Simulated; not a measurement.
Problem. RuO2 (rutile, P4_2/mnm) is relaxed with PBEsol in a plane-wave PAW code. What lattice parameters of the conventional cell result?

Solution. a = 4.467 Å, c = 3.093 Å.

Problem. Give the free coordinates with the occupied sites.

Solution. In one choice of origin and axes:

```tsv
atom	site	symmetry	x	y	z
Ru	2a	m.mm	0.0000	0.0000	0.0000
O	4f	m.2m	0.3061	0.3061	0.0000
```

Problem. Is it a metal or does it have a gap at this level?

Solution. No gap at this level.

Measured, for comparison: a (Å) 4.497 [room temperature; as given in Zenji Hiroi, Progress in Solid State Chemistry (2015), arXiv:1503.02262] against 4.467; c (Å) 3.105 [room temperature; as given in Zenji Hiroi, Progress in Solid State Chemistry (2015), arXiv:1503.02262] against 3.093. The calculation is for a static lattice.

Symmetry was held in the PBEsol relaxation; of distortions, only those at the zone centre were tested. No spin polarisation was allowed. Spin–orbit coupling is left out wherever it is not named.

Potentials: the earlier of the program's two PAW sets. The files were generated under PBE; for other functionals the program regenerates the frozen cores, and for LDA and PBEsol the local potential too.
